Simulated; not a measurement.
# SiPH (singlet): B2PLYP, PBE-QIDH, RKS PBE0 over a scan of the scale of all distances, 6-31G, part 2 of 2

Gaussian basis; 6-31G, all electrons in the functionals, frozen cores in the correlation of double hybrids and RPA.

### Step 14. PBE-QIDH, 1.500

in.yaml reads:

```yaml
crystal:
  periodic: [false, false, false]
  atoms:
    - {symbol: Si, position_ang: [0.000000, 0.000000, 0.230700]}
    - {symbol: P, position_ang: [0.000000, 0.000000, -2.685900]}
    - {symbol: H, position_ang: [0.000000, 0.000000, 2.455200]}
basis:
  gaussian: {orbitals: 6-31G}
magnetization: {spin_polarized: true, initial_magnetization: 0}
hamiltonian: {xc: {name: PBE-QIDH}}
correlation: {electrons: outside_noble_gas}
```

Run with:

```bash
dft run in.yaml --threads 1 --pin off --events-out ev --progress --plain --max-ram 2393MiB
```

Standard output, shortened:

```text
Functional definition: PBE-QIDH
  name "PBE-QIDH"
  cite "Brémond, Sancho-García, Pérez-Jiménez & Adamo, J. Chem. Phys. 141, 031101 (2014) doi:10.1063/1.4890314"
  cite "Perdew, Burke & Ernzerhof, Phys. Rev. Lett. 77, 3865 (1996) doi:10.1103/PhysRevLett.77.3865"
[...]
312 factors; integrals over basis functions are off by at most 1.8e-4 eV
[...]
mean field -17160.54280052 eV, -630.6383160855 hartree, gradient 1.5e-6 eV, S^2 2.721848; 8 other end points of the search recorded, 0 dependent functions left out
10 core orbitals not correlated: weight in the atoms' cores, before any rotation towards them, 1.000 or more for the frozen orbitals, at most 0.000 for the correlated occupied ones
reference -17160.54281104 eV, -630.6383164720 hartree; 5, 5 occupied and 13, 13 virtual orbitals, 312 factors
second order -1.25670348 eV of doubles, -0.00000000 eV of singles
Total energy: -17160.96171220 eV, -630.6537108057 hartree
```

Wall time 4.1 s (1 thread of Arm Neoverse V2, shared host).

From the report: ⟨S²⟩ of the determinant 2.722 (pure singlet: 0.00). The determinant is far from a pure spin state, so its energy mixes those of several spin states (harmless only where they are near-degenerate, as at dissociation).

From 1.000: +4.056 eV.

### Step 15. PBE-QIDH, 1.729

in.yaml reads:

```yaml
crystal:
  periodic: [false, false, false]
  atoms:
    - {symbol: Si, position_ang: [0.000000, 0.000000, 0.265920]}
    - {symbol: P, position_ang: [0.000000, 0.000000, -3.095947]}
    - {symbol: H, position_ang: [0.000000, 0.000000, 2.830027]}
basis:
  gaussian: {orbitals: 6-31G}
magnetization: {spin_polarized: true, initial_magnetization: 0}
hamiltonian: {xc: {name: PBE-QIDH}}
correlation: {electrons: outside_noble_gas}
```

The command is unchanged.

Standard output, shortened:

```text
Functional definition: PBE-QIDH
  name "PBE-QIDH"
  cite "Brémond, Sancho-García, Pérez-Jiménez & Adamo, J. Chem. Phys. 141, 031101 (2014) doi:10.1063/1.4890314"
  cite "Perdew, Burke & Ernzerhof, Phys. Rev. Lett. 77, 3865 (1996) doi:10.1103/PhysRevLett.77.3865"
[...]
312 factors; integrals over basis functions are off by at most 1.2e-4 eV
[...]
mean field -17160.09915453 eV, -630.6220123962 hartree, gradient 2.2e-6 eV, S^2 2.953902; 4 other end points of the search recorded, 0 dependent functions left out
10 core orbitals not correlated: weight in the atoms' cores, before any rotation towards them, 1.000 or more for the frozen orbitals, at most 0.000 for the correlated occupied ones
reference -17160.09916569 eV, -630.6220128062 hartree; 5, 5 occupied and 13, 13 virtual orbitals, 312 factors
second order -0.93052959 eV of doubles, -0.00000000 eV of singles
Total energy: -17160.40934222 eV, -630.6334115835 hartree
```

Run time: 2.5 s. Hardware: 1 thread of Arm Neoverse V2, shared host.

From the report: ⟨S²⟩ of the determinant 2.954 (pure singlet: 0.00). The determinant is far from a pure spin state, so its energy mixes those of several spin states (harmless only where they are near-degenerate, as at dissociation).

From 1.000: +4.609 eV.

### Step 16. PBE-QIDH, 2.030

in.yaml reads:

```yaml
crystal:
  periodic: [false, false, false]
  atoms:
    - {symbol: Si, position_ang: [0.000000, 0.000000, 0.312214]}
    - {symbol: P, position_ang: [0.000000, 0.000000, -3.634918]}
    - {symbol: H, position_ang: [0.000000, 0.000000, 3.322704]}
basis:
  gaussian: {orbitals: 6-31G}
magnetization: {spin_polarized: true, initial_magnetization: 0}
hamiltonian: {xc: {name: PBE-QIDH}}
correlation: {electrons: outside_noble_gas}
```

Same command.

Standard output, shortened:

```text
Functional definition: PBE-QIDH
  name "PBE-QIDH"
  cite "Brémond, Sancho-García, Pérez-Jiménez & Adamo, J. Chem. Phys. 141, 031101 (2014) doi:10.1063/1.4890314"
  cite "Perdew, Burke & Ernzerhof, Phys. Rev. Lett. 77, 3865 (1996) doi:10.1103/PhysRevLett.77.3865"
[...]
312 factors; integrals over basis functions are off by at most 2.4e-4 eV
[...]
mean field -17159.95105153 eV, -630.6165697111 hartree, gradient 1.6e-6 eV, S^2 2.993291; 9 other end points of the search recorded, 0 dependent functions left out
10 core orbitals not correlated: weight in the atoms' cores, before any rotation towards them, 1.000 or more for the frozen orbitals, at most 0.000 for the correlated occupied ones
reference -17159.95106397 eV, -630.6165701681 hartree; 5, 5 occupied and 13, 13 virtual orbitals, 312 factors
second order -0.84283038 eV of doubles, -0.00000000 eV of singles
Total energy: -17160.23200742 eV, -630.6268946498 hartree
```

It took 4.5 s on 1 thread of Arm Neoverse V2, shared host.

From the report: ⟨S²⟩ of the determinant 2.993 (pure singlet: 0.00). The determinant is far from a pure spin state, so its energy mixes those of several spin states (harmless only where they are near-degenerate, as at dissociation).

From 1.000: +4.786 eV.

### Step 17. PBE-QIDH, 2.396

in.yaml reads:

```yaml
crystal:
  periodic: [false, false, false]
  atoms:
    - {symbol: Si, position_ang: [0.000000, 0.000000, 0.368505]}
    - {symbol: P, position_ang: [0.000000, 0.000000, -4.290278]}
    - {symbol: H, position_ang: [0.000000, 0.000000, 3.921773]}
basis:
  gaussian: {orbitals: 6-31G}
magnetization: {spin_polarized: true, initial_magnetization: 0}
hamiltonian: {xc: {name: PBE-QIDH}}
correlation: {electrons: outside_noble_gas}
```

The command is unchanged.

Standard output, shortened:

```text
Functional definition: PBE-QIDH
  name "PBE-QIDH"
  cite "Brémond, Sancho-García, Pérez-Jiménez & Adamo, J. Chem. Phys. 141, 031101 (2014) doi:10.1063/1.4890314"
  cite "Perdew, Burke & Ernzerhof, Phys. Rev. Lett. 77, 3865 (1996) doi:10.1103/PhysRevLett.77.3865"
[...]
313 factors; integrals over basis functions are off by at most 2.4e-4 eV
[...]
mean field -17159.90043046 eV, -630.6147094211 hartree, gradient 6.0e-6 eV, S^2 2.999311; 8 other end points of the search recorded, 0 dependent functions left out
10 core orbitals not correlated: weight in the atoms' cores, before any rotation towards them, 1.000 or more for the frozen orbitals, at most 0.000 for the correlated occupied ones
reference -17159.90044386 eV, -630.6147099138 hartree; 5, 5 occupied and 13, 13 virtual orbitals, 313 factors
second order -0.81626818 eV of doubles, -0.00000000 eV of singles
Total energy: -17160.17253326 eV, -630.6247090145 hartree
```

It took 6 s on 1 thread of Arm Neoverse V2, shared host.

From the report: ⟨S²⟩ of the determinant 2.999 (pure singlet: 0.00). The determinant is far from a pure spin state, so its energy mixes those of several spin states (harmless only where they are near-degenerate, as at dissociation).

From 1.000: +4.846 eV.

### Step 18. RKS PBE0, 0.891

in.yaml reads:

```yaml
crystal:
  periodic: [false, false, false]
  atoms:
    - {symbol: Si, position_ang: [0.000000, 0.000000, 0.137036]}
    - {symbol: P, position_ang: [0.000000, 0.000000, -1.595425]}
    - {symbol: H, position_ang: [0.000000, 0.000000, 1.458389]}
basis:
  gaussian: {orbitals: 6-31G}
hamiltonian: {xc: {name: PBE0}}
```

Launched as before.

Standard output:

```text
Functional definition: PBE0
  name "PBE0"
  cite "Adamo & Barone, J. Chem. Phys. 110, 6158 (1999) doi:10.1063/1.478522"
  cite "Perdew, Burke & Ernzerhof, Phys. Rev. Lett. 77, 3865 (1996) doi:10.1103/PhysRevLett.77.3865"
  parent pbe
  parameter a = 0.25
  parameter kappa = 0.804
  parameter beta = 0.06672455060314922
  exchange = (1 - a)*pbe_x(kappa = kappa, mu = beta*pi^2/3) + a*exact_x
  correlation = pbe_c(beta = beta)
312 factors; integrals over basis functions are off by at most 1.2e-4 eV
mean field evaluation 1: about -17168.4102 eV, gradient 1.8e1 eV
mean field evaluation 2: about -17163.5282 eV, gradient 3.9e1 eV
mean field evaluation 4: about -17169.6501 eV, gradient 4.2e-1 eV
mean field evaluation 8: about -17169.6510 eV, gradient 6.1e-4 eV
mean field -17169.65102867 eV, -630.9730372963 hartree, gradient 5.1e-5 eV, S^2 0.000000; 0 other end points of the search recorded, 0 dependent functions left out
reference -17169.65104850 eV, -630.9730380248 hartree; 15, 15 occupied and 13, 13 virtual orbitals, 312 factors
Total energy: -17169.65104850 eV, -630.9730380248 hartree
```

It took 0.39 s on 1 thread of Arm Neoverse V2, shared host.

### Step 19. RKS PBE0, 1.000

in.yaml reads:

```yaml
crystal:
  periodic: [false, false, false]
  atoms:
    - {symbol: Si, position_ang: [0.000000, 0.000000, 0.153800]}
    - {symbol: P, position_ang: [0.000000, 0.000000, -1.790600]}
    - {symbol: H, position_ang: [0.000000, 0.000000, 1.636800]}
basis:
  gaussian: {orbitals: 6-31G}
hamiltonian: {xc: {name: PBE0}}
```

Same command.

Standard output:

```text
Functional definition: PBE0
  name "PBE0"
  cite "Adamo & Barone, J. Chem. Phys. 110, 6158 (1999) doi:10.1063/1.478522"
  cite "Perdew, Burke & Ernzerhof, Phys. Rev. Lett. 77, 3865 (1996) doi:10.1103/PhysRevLett.77.3865"
  parent pbe
  parameter a = 0.25
  parameter kappa = 0.804
  parameter beta = 0.06672455060314922
  exchange = (1 - a)*pbe_x(kappa = kappa, mu = beta*pi^2/3) + a*exact_x
  correlation = pbe_c(beta = beta)
312 factors; integrals over basis functions are off by at most 1.7e-4 eV
mean field evaluation 1: about -17169.9857 eV, gradient 1.9e1 eV
mean field evaluation 2: about -17158.3443 eV, gradient 5.4e1 eV
mean field evaluation 4: about -17171.5349 eV, gradient 5.2e-1 eV
mean field evaluation 8: about -17171.5367 eV, gradient 7.3e-3 eV
mean field -17171.53669655 eV, -631.0423343127 hartree, gradient 3.6e-5 eV, S^2 0.000000; 0 other end points of the search recorded, 0 dependent functions left out
reference -17171.53671601 eV, -631.0423350278 hartree; 15, 15 occupied and 13, 13 virtual orbitals, 312 factors
Total energy: -17171.53671601 eV, -631.0423350278 hartree
```

Wall time 0.39 s (1 thread of Arm Neoverse V2, shared host).

### Step 20. RKS PBE0, 1.099

in.yaml reads:

```yaml
crystal:
  periodic: [false, false, false]
  atoms:
    - {symbol: Si, position_ang: [0.000000, 0.000000, 0.169026]}
    - {symbol: P, position_ang: [0.000000, 0.000000, -1.967869]}
    - {symbol: H, position_ang: [0.000000, 0.000000, 1.798843]}
basis:
  gaussian: {orbitals: 6-31G}
hamiltonian: {xc: {name: PBE0}}
```

Same command.

Standard output:

```text
Functional definition: PBE0
  name "PBE0"
  cite "Adamo & Barone, J. Chem. Phys. 110, 6158 (1999) doi:10.1063/1.478522"
  cite "Perdew, Burke & Ernzerhof, Phys. Rev. Lett. 77, 3865 (1996) doi:10.1103/PhysRevLett.77.3865"
  parent pbe
  parameter a = 0.25
  parameter kappa = 0.804
  parameter beta = 0.06672455060314922
  exchange = (1 - a)*pbe_x(kappa = kappa, mu = beta*pi^2/3) + a*exact_x
  correlation = pbe_c(beta = beta)
312 factors; integrals over basis functions are off by at most 1.9e-4 eV
mean field evaluation 1: about -17169.2616 eV, gradient 2.2e1 eV
mean field evaluation 2: about -17147.1369 eV, gradient 6.8e1 eV
mean field evaluation 4: about -17171.2934 eV, gradient 1.0e0 eV
mean field evaluation 8: about -17171.2995 eV, gradient 3.9e-3 eV
mean field -17171.29947838 eV, -631.0336167057 hartree, gradient 7.4e-5 eV, S^2 0.000000; 0 other end points of the search recorded, 0 dependent functions left out
reference -17171.29949791 eV, -631.0336174232 hartree; 15, 15 occupied and 13, 13 virtual orbitals, 312 factors
Total energy: -17171.29949791 eV, -631.0336174232 hartree
```

Wall time 0.39 s (1 thread of Arm Neoverse V2, shared host).

From 1.000: +0.237 eV.

### Step 21. RKS PBE0, 1.324

in.yaml reads:

```yaml
crystal:
  periodic: [false, false, false]
  atoms:
    - {symbol: Si, position_ang: [0.000000, 0.000000, 0.203631]}
    - {symbol: P, position_ang: [0.000000, 0.000000, -2.370754]}
    - {symbol: H, position_ang: [0.000000, 0.000000, 2.167123]}
basis:
  gaussian: {orbitals: 6-31G}
hamiltonian: {xc: {name: PBE0}}
```

The command is unchanged.

Standard output:

```text
Functional definition: PBE0
  name "PBE0"
  cite "Adamo & Barone, J. Chem. Phys. 110, 6158 (1999) doi:10.1063/1.478522"
  cite "Perdew, Burke & Ernzerhof, Phys. Rev. Lett. 77, 3865 (1996) doi:10.1103/PhysRevLett.77.3865"
  parent pbe
  parameter a = 0.25
  parameter kappa = 0.804
  parameter beta = 0.06672455060314922
  exchange = (1 - a)*pbe_x(kappa = kappa, mu = beta*pi^2/3) + a*exact_x
  correlation = pbe_c(beta = beta)
312 factors; integrals over basis functions are off by at most 2.0e-4 eV
mean field evaluation 1: about -17164.6700 eV, gradient 2.8e1 eV
mean field evaluation 2: about -17115.0924 eV, gradient 8.1e1 eV
mean field evaluation 4: about -17168.4245 eV, gradient 7.3e0 eV
mean field evaluation 8: about -17168.6611 eV, gradient 2.6e-1 eV
mean field evaluation 16: about -17168.6619 eV, gradient 5.4e-6 eV
mean field -17168.66191605 eV, -630.9366880777 hartree, gradient 5.4e-6 eV, S^2 0.000000; 0 other end points of the search recorded, 0 dependent functions left out
reference -17168.66193696 eV, -630.9366888464 hartree; 15, 15 occupied and 13, 13 virtual orbitals, 312 factors
Total energy: -17168.66193696 eV, -630.9366888464 hartree
```

Run time: 0.39 s. Hardware: 1 thread of Arm Neoverse V2, shared host.

From 1.000: +2.875 eV.

### Step 22. RKS PBE0, 1.500

in.yaml reads:

```yaml
crystal:
  periodic: [false, false, false]
  atoms:
    - {symbol: Si, position_ang: [0.000000, 0.000000, 0.230700]}
    - {symbol: P, position_ang: [0.000000, 0.000000, -2.685900]}
    - {symbol: H, position_ang: [0.000000, 0.000000, 2.455200]}
basis:
  gaussian: {orbitals: 6-31G}
hamiltonian: {xc: {name: PBE0}}
```

Launched as before.

Standard output:

```text
Functional definition: PBE0
  name "PBE0"
  cite "Adamo & Barone, J. Chem. Phys. 110, 6158 (1999) doi:10.1063/1.478522"
  cite "Perdew, Burke & Ernzerhof, Phys. Rev. Lett. 77, 3865 (1996) doi:10.1103/PhysRevLett.77.3865"
  parent pbe
  parameter a = 0.25
  parameter kappa = 0.804
  parameter beta = 0.06672455060314922
  exchange = (1 - a)*pbe_x(kappa = kappa, mu = beta*pi^2/3) + a*exact_x
  correlation = pbe_c(beta = beta)
312 factors; integrals over basis functions are off by at most 1.8e-4 eV
mean field evaluation 1: about -17160.6395 eV, gradient 3.1e1 eV
mean field evaluation 2: about -17094.2122 eV, gradient 9.4e1 eV
mean field evaluation 4: about -17163.3229 eV, gradient 2.7e1 eV
mean field evaluation 8: about -17166.5760 eV, gradient 4.0e-2 eV
mean field evaluation 16: about -17166.5763 eV, gradient 4.2e-4 eV
mean field -17166.57633589 eV, -630.8600444205 hartree, gradient 2.1e-5 eV, S^2 0.000000; 1 other end points of the search recorded, 0 dependent functions left out
reference -17166.57635691 eV, -630.8600451932 hartree; 15, 15 occupied and 13, 13 virtual orbitals, 312 factors
Total energy: -17166.57635691 eV, -630.8600451932 hartree
```

Run time: 0.45 s. Hardware: 1 thread of Arm Neoverse V2, shared host.

From 1.000: +4.960 eV.

### Step 23. RKS PBE0, 1.729

in.yaml reads:

```yaml
crystal:
  periodic: [false, false, false]
  atoms:
    - {symbol: Si, position_ang: [0.000000, 0.000000, 0.265920]}
    - {symbol: P, position_ang: [0.000000, 0.000000, -3.095947]}
    - {symbol: H, position_ang: [0.000000, 0.000000, 2.830027]}
basis:
  gaussian: {orbitals: 6-31G}
hamiltonian: {xc: {name: PBE0}}
```

Same command.

Standard output, shortened:

```text
Functional definition: PBE0
  name "PBE0"
  cite "Adamo & Barone, J. Chem. Phys. 110, 6158 (1999) doi:10.1063/1.478522"
  cite "Perdew, Burke & Ernzerhof, Phys. Rev. Lett. 77, 3865 (1996) doi:10.1103/PhysRevLett.77.3865"
  parent pbe
[...]
312 factors; integrals over basis functions are off by at most 1.2e-4 eV
[...]
mean field -17164.52880854 eV, -630.7847991784 hartree, gradient 1.0e-6 eV, S^2 0.000000; 6 other end points of the search recorded, 0 dependent functions left out
reference -17164.52883067 eV, -630.7847999917 hartree; 15, 15 occupied and 13, 13 virtual orbitals, 312 factors
Total energy: -17164.52883067 eV, -630.7847999917 hartree
```

Run time: 1.1 s. Hardware: 1 thread of Arm Neoverse V2, shared host.

From 1.000: +7.008 eV.

### Step 24. RKS PBE0, 2.030

in.yaml reads:

```yaml
crystal:
  periodic: [false, false, false]
  atoms:
    - {symbol: Si, position_ang: [0.000000, 0.000000, 0.312214]}
    - {symbol: P, position_ang: [0.000000, 0.000000, -3.634918]}
    - {symbol: H, position_ang: [0.000000, 0.000000, 3.322704]}
basis:
  gaussian: {orbitals: 6-31G}
hamiltonian: {xc: {name: PBE0}}
```

The command is unchanged.

Standard output, shortened:

```text
Functional definition: PBE0
  name "PBE0"
  cite "Adamo & Barone, J. Chem. Phys. 110, 6158 (1999) doi:10.1063/1.478522"
  cite "Perdew, Burke & Ernzerhof, Phys. Rev. Lett. 77, 3865 (1996) doi:10.1103/PhysRevLett.77.3865"
  parent pbe
[...]
312 factors; integrals over basis functions are off by at most 2.4e-4 eV
[...]
mean field -17162.80507755 eV, -630.7214532329 hartree, gradient 9.3e-6 eV, S^2 0.000000; 15 other end points of the search recorded, 0 dependent functions left out
reference -17162.80510190 eV, -630.7214541276 hartree; 15, 15 occupied and 13, 13 virtual orbitals, 312 factors
Total energy: -17162.80510190 eV, -630.7214541276 hartree
```

Run time: 3.1 s. Hardware: 1 thread of Arm Neoverse V2, shared host.

From 1.000: +8.732 eV.

### Step 25. RKS PBE0, 2.396

in.yaml reads:

```yaml
crystal:
  periodic: [false, false, false]
  atoms:
    - {symbol: Si, position_ang: [0.000000, 0.000000, 0.368505]}
    - {symbol: P, position_ang: [0.000000, 0.000000, -4.290278]}
    - {symbol: H, position_ang: [0.000000, 0.000000, 3.921773]}
basis:
  gaussian: {orbitals: 6-31G}
hamiltonian: {xc: {name: PBE0}}
```

The command is unchanged.

Standard output, shortened:

```text
Functional definition: PBE0
  name "PBE0"
  cite "Adamo & Barone, J. Chem. Phys. 110, 6158 (1999) doi:10.1063/1.478522"
  cite "Perdew, Burke & Ernzerhof, Phys. Rev. Lett. 77, 3865 (1996) doi:10.1103/PhysRevLett.77.3865"
  parent pbe
[...]
313 factors; integrals over basis functions are off by at most 2.4e-4 eV
[...]
mean field -17161.57505778 eV, -630.6762508402 hartree, gradient 3.5e-6 eV, S^2 0.000000; 16 other end points of the search recorded, 0 dependent functions left out
reference -17161.57508460 eV, -630.6762518255 hartree; 15, 15 occupied and 13, 13 virtual orbitals, 313 factors
Total energy: -17161.57508460 eV, -630.6762518255 hartree
```

Wall time 6.5 s (1 thread of Arm Neoverse V2, shared host).

From 1.000: +9.962 eV.

### Step 26. Against the wave-function levels

The yardstick is full CI for this spin, exact in this basis with these frozen cores. It comes from earlier runs at the same points. Energies in eV, counted from 1.000; blanks weren't run or aren't comparable.

```
   level  0.891  1.000   1.099  1.324  1.500  1.729  2.030  2.396
     FCI  2.254  0.000  -0.099  1.786  3.311  4.356  4.576  4.616
  B2PLYP  2.042  0.000   0.382  2.766  4.349  5.053  5.268  5.334
PBE-QIDH  1.811  0.000   0.405  2.703  4.056  4.609  4.786  4.846
RKS PBE0  1.886  0.000   0.237  2.875  4.960  7.008  8.732  9.962
```

Largest miss and mean time a point (FCI took 3.7 min a point; shared hosts):

```
   level  largest miss (eV)  where  time a point
  B2PLYP             +1.038  1.500         3.4 s
PBE-QIDH             +0.918  1.324         3.3 s
RKS PBE0             +5.346  2.396         1.6 s
```

### Step 27. Outcome

The summary covers parts 1 to 2.

| quantity | value |
| --- | --- |
| span of the FCI curve | 4.715 eV |
| largest miss, B2PLYP | +1.038 eV (1.500) |
| largest miss, PBE-QIDH | +0.918 eV (1.324) |
| largest miss, RKS PBE0 | +5.346 eV (2.396) |

In words: Of the functionals, PBE-QIDH keep the smallest largest miss at the points compared (at most 0.918 eV) and RKS PBE0 strays most (5.346 eV, at 2.396). B2PLYP, PBE-QIDH clearly break the spin symmetry at some points (⟨S²⟩ up to 3.00 above the pure value), so energy there is bought with a mixed spin. Functionals and the yardstick converge differently with the basis, so part of each miss in 6-31G is the basis.
